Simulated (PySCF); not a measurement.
PySCF input (TPSSh/def2-TZVPD):

```python
from pyscf import gto, scf, dft

mol = gto.M(
    atom='''
    C    -0.01183665    0.99144419    0.16305088
    C     1.48020722    0.71088388    0.05518583
    Cl   -0.83320109   -0.80067899   -0.03691672
    H    -0.32290259    1.38674071   -0.81937582
    H     1.98476567    1.68889719    0.00569105
    H     1.86225212    0.20273138    0.94920951
    H     1.83008002    0.11920500   -0.81736090
    ''',
    basis='def2-tzvpd',
    charge=-1,
    spin=0,
    verbose=4,
)

mf = dft.RKS(mol, xc='tpssh').density_fit(auxbasis='def2-universal-jkfit')
mf.grids.level = 3
mf.conv_tol = 1e-9
mf.max_cycle = 100
mf.max_memory = 1500
mf.kernel()
if not mf.converged:
    mf = mf.newton()
    mf.kernel(mf.make_rdm1())
mf.analyze()
```

Output:

```
PySCF version 2.14.0

[INPUT] verbose = 4
[INPUT] num. atoms = 7
[INPUT] num. electrons = 34
[INPUT] charge = -1
[INPUT] spin (= nelec alpha-beta = 2S) = 0
[INPUT] symmetry False subgroup None
[INPUT] Mole.unit = angstrom
[INPUT] Symbol           X                Y                Z      unit          X                Y                Z       unit  Magmom
[INPUT]  1 C     -0.011836650000   0.991444190000   0.163050880000 AA   -0.022368026732   1.873557986891   0.308121507569 Bohr   0.0
[INPUT]  2 C      1.480207220000   0.710883880000   0.055185830000 AA    2.797186253404   1.343375839568   0.104286104657 Bohr   0.0
[INPUT]  3 Cl    -0.833201090000  -0.800678990000  -0.036916720000 AA   -1.574521866789  -1.513064004793  -0.069762490217 Bohr   0.0
[INPUT]  4 H     -0.322902590000   1.386740710000  -0.819375820000 AA   -0.610197460013   2.620560147685  -1.548395892891 Bohr   0.0
[INPUT]  5 H      1.984765670000   1.688897190000   0.005691050000 AA    3.750663537739   3.191553141648   0.010754525861 Bohr   0.0
[INPUT]  6 H      1.862252120000   0.202731380000   0.949209510000 AA    3.519146481691   0.383106785055   1.793746008733 Bohr   0.0
[INPUT]  7 H      1.830080020000   0.119205000000  -0.817360900000 AA    3.458350023839   0.225264802679  -1.544588245928 Bohr   0.0

nuclear repulsion = 90.3543069278993
number of shells = 62
number of NR pGTOs = 220
number of NR cGTOs = 156
basis = def2-tzvpd
ecp = {}

******** <class 'pyscf.df.df_jk.DFRKS'> ********
method = DFRKS
initial guess = minao
damping factor = 0
level_shift factor = 0
DIIS = <class 'pyscf.scf.diis.CDIIS'>
diis_start_cycle = 1
diis_space = 8
diis_damp = 0
SCF conv_tol = 1e-09
SCF conv_tol_grad = None
SCF max_cycles = 100
direct_scf = False
XC library pyscf.dft.libxc version 7.1.2
    S. Lehtola, C. Steigemann, M. J. T. Oliveira, and M. A. L. Marques,  SoftwareX 7, 1–5 (2018)
XC functionals = tpssh
    V. N. Staroverov, G. E. Scuseria, J. Tao, and J. P. Perdew,  J. Chem. Phys. 119, 12129 (2003)
radial grids:
    Treutler-Ahlrichs [JCP 102, 346 (1995); DOI:10.1063/1.469408] (M4) radial grids

becke partition: Becke, JCP 88, 2547 (1988); DOI:10.1063/1.454033
pruning grids: <function nwchem_prune>
grids dens level: 3
symmetrized grids: False
atomic radii adjust function: <function treutler_atomic_radii_adjust>
small_rho_cutoff = 0
Set gradient conv threshold to 3.16228e-05
Initial guess from minao.
tot grids = 86352
******** <class 'pyscf.df.df.DF'> ********
auxbasis = def2-universal-jkfit
init E= -538.691408501884
  HOMO = -0.227571193110624  LUMO = -0.0772357969465709  gap/eV = 4.09083
cycle= 1 E= -538.766483885076  delta_E= -0.0751  |g|= 0.462  |ddm|= 2.12
  HOMO = 0.14292951965836  LUMO = 0.169289716732381  gap/eV = 0.71730
[...]
cycle= 10 E= -538.844538515866  delta_E= -4.37e-10  |g|= 7.96e-06  |ddm|= 0.000309
  HOMO = 0.0410607714755358  LUMO = 0.148571273842118  gap/eV = 2.92551
Extra cycle  E= -538.844538515866  delta_E= 1.14e-13  |g|= 9.28e-06  |ddm|= 0.000107
converged SCF energy = -538.844538515866
**** SCF Summaries ****
Total Energy =                        -538.844538515866248
Nuclear Repulsion Energy =              90.354306927899273
One-electron Energy =                 -927.346964866554913
Two-electron Energy =                  298.148119422789364
Two-electron Coulomb Energy =          338.919041296544322
DFT Exchange-Correlation Energy =      -40.770921873754972
HOMO-LUMO gap [eV] =                     2.925509781101189
**** MO energy ****
MO #1   energy= -101.135068810562  occ= 2
MO #2   energy= -9.92244770340343  occ= 2
MO #3   energy= -9.90961993357489  occ= 2
MO #4   energy= -9.13556849024289  occ= 2
MO #5   energy= -6.88158603918081  occ= 2
MO #6   energy= -6.87557521257127  occ= 2
MO #7   energy= -6.87533373048057  occ= 2
MO #8   energy= -0.572486984275272 occ= 2
MO #9   energy= -0.506118891598984 occ= 2
MO #10  energy= -0.349459460115657 occ= 2
MO #11  energy= -0.2173463780024   occ= 2
MO #12  energy= -0.207984444255812 occ= 2
MO #13  energy= -0.149114728146177 occ= 2
MO #14  energy= -0.11869585846576  occ= 2
MO #15  energy= -0.0821986888180499 occ= 2
MO #16  energy= -0.0660581082670308 occ= 2
MO #17  energy= 0.0410607714755358 occ= 2
MO #18  energy= 0.148571273842118  occ= 0
MO #19  energy= 0.156442163437269  occ= 0
MO #20  energy= 0.175131132973343  occ= 0
MO #21  energy= 0.183860851744319  occ= 0
MO #22  energy= 0.192592694293806  occ= 0
MO #23  energy= 0.21793300525758   occ= 0
MO #24  energy= 0.229084384688137  occ= 0
MO #25  energy= 0.240146043950105  occ= 0
MO #26  energy= 0.264104538076257  occ= 0
MO #27  energy= 0.277640158399085  occ= 0
MO #28  energy= 0.283920111022791  occ= 0
MO #29  energy= 0.301458239101829  occ= 0
MO #30  energy= 0.316627686950968  occ= 0
MO #31  energy= 0.342462291502264  occ= 0
MO #32  energy= 0.345724337525131  occ= 0
MO #33  energy= 0.374650748135345  occ= 0
MO #34  energy= 0.384567403651021  occ= 0
MO #35  energy= 0.38997371783385   occ= 0
MO #36  energy= 0.393782965064036  occ= 0
MO #37  energy= 0.40596599303713   occ= 0
MO #38  energy= 0.417798119618519  occ= 0
MO #39  energy= 0.429608427637499  occ= 0
MO #40  energy= 0.432958351043193  occ= 0
MO #41  energy= 0.439874891840976  occ= 0
MO #42  energy= 0.447693163521497  occ= 0
MO #43  energy= 0.45444613654714   occ= 0
MO #44  energy= 0.469055794410623  occ= 0
MO #45  energy= 0.473112691926762  occ= 0
MO #46  energy= 0.486772622690982  occ= 0
MO #47  energy= 0.496989985919161  occ= 0
MO #48  energy= 0.50044351131285   occ= 0
MO #49  energy= 0.519120966416793  occ= 0
MO #50  energy= 0.543392448097498  occ= 0
MO #51  energy= 0.553947217974676  occ= 0
MO #52  energy= 0.5721687029104    occ= 0
MO #53  energy= 0.579202837684161  occ= 0
MO #54  energy= 0.582580777332538  occ= 0
MO #55  energy= 0.593774749802337  occ= 0
MO #56  energy= 0.601177393331366  occ= 0
MO #57  energy= 0.640998329831763  occ= 0
MO #58  energy= 0.673754455325756  occ= 0
MO #59  energy= 0.681715237366578  occ= 0
MO #60  energy= 0.707907963053906  occ= 0
MO #61  energy= 0.737041943638491  occ= 0
MO #62  energy= 0.76673102583699   occ= 0
MO #63  energy= 0.773215144180307  occ= 0
MO #64  energy= 0.796945136570861  occ= 0
MO #65  energy= 0.811266584494832  occ= 0
MO #66  energy= 0.829333061904971  occ= 0
MO #67  energy= 0.838861313876806  occ= 0
MO #68  energy= 0.847019595519242  occ= 0
MO #69  energy= 0.860167369393471  occ= 0
MO #70  energy= 0.869066492844807  occ= 0
MO #71  energy= 0.877034581299812  occ= 0
MO #72  energy= 0.898054950549229  occ= 0
MO #73  energy= 0.904017787830222  occ= 0
MO #74  energy= 0.958110484379773  occ= 0
MO #75  energy= 0.987513789571461  occ= 0
MO #76  energy= 1.0090060943643    occ= 0
MO #77  energy= 1.08089619194065   occ= 0
MO #78  energy= 1.09608490164269   occ= 0
MO #79  energy= 1.12640029650443   occ= 0
MO #80  energy= 1.20086921360776   occ= 0
MO #81  energy= 1.29812200151763   occ= 0
MO #82  energy= 1.34983450394129   occ= 0
MO #83  energy= 1.36598120520885   occ= 0
MO #84  energy= 1.39925971394911   occ= 0
MO #85  energy= 1.43477505777066   occ= 0
MO #86  energy= 1.50224373561081   occ= 0
MO #87  energy= 1.57917117662613   occ= 0
MO #88  energy= 1.81404547961128   occ= 0
MO #89  energy= 1.86982758681464   occ= 0
MO #90  energy= 1.93639480246364   occ= 0
MO #91  energy= 1.94684335457914   occ= 0
MO #92  energy= 1.96607826600822   occ= 0
MO #93  energy= 1.97467869215359   occ= 0
MO #94  energy= 2.00745446681404   occ= 0
MO #95  energy= 2.05913031306272   occ= 0
MO #96  energy= 2.10649514315585   occ= 0
MO #97  energy= 2.13911476339089   occ= 0
MO #98  energy= 2.16376092654997   occ= 0
MO #99  energy= 2.16695463819181   occ= 0
MO #100 energy= 2.18026967845123   occ= 0
MO #101 energy= 2.1889801835181    occ= 0
MO #102 energy= 2.21958492394018   occ= 0
MO #103 energy= 2.22403631117171   occ= 0
MO #104 energy= 2.26052499711576   occ= 0
MO #105 energy= 2.30099033841031   occ= 0
MO #106 energy= 2.31120240253911   occ= 0
MO #107 energy= 2.34282640942868   occ= 0
```
